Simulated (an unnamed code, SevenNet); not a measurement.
Rock-salt GdN, bulk modulus

Reference value: 192 ± 35 GPa (measured, temperature not stated, not corrected to a static lattice; as tabulated in Doll (2008), arXiv:0801.3152).

What do SevenNet-l3i5, LDA, PBE, PBEsol, r²SCAN, HSE06, PBE0 give, and how far is each from the reference?


```tsv
level (code)	value (GPa)	cell (Å³/atom)	difference (%)
SevenNet-l3i5 (SevenNet)	152	15.52	-21
LDA (unnamed code)	170	14.54	-11.5
PBE (unnamed code)	147	15.48	-23
PBEsol (unnamed code)	159	14.91	-17.2
r²SCAN (unnamed code)	159	15.38	-17.2
HSE06 (unnamed code)	160	15.41	-16.7
PBE0 (unnamed code)	162	15.43	-15.6
```

The reference's temperature isn't stated, so close values are not ranked against it.

The measured value isn't corrected to a static lattice, so vibrations enter the comparison. A static lattice is as a rule stiffer than a warm one, by over a tenth in soft solids. Spin-polarised runs: LDA (parallel moments), PBE (parallel moments), PBEsol (parallel moments), r²SCAN (parallel moments), HSE06 (parallel moments), PBE0 (parallel moments). LDA, PBE, PBEsol, r²SCAN: the 4f shell is treated without U or exact exchange, so its levels and filling can be wrong. HSE06, PBE0: the state of the 4f shell is in doubt. Each level is taken at its own relaxed cell. Cutoffs and k meshes differ between the levels. The unnamed code's density-functional and Hartree–Fock values are scalar-relativistic unless marked +SOC, with PAW data made under PBE.

Machine-learned potentials (SevenNet-l3i5) are trained on DFT data, which may include these solids.

Differences are worked out from the printed values.

The unnamed code is a quantum-chemistry and plane-wave program.
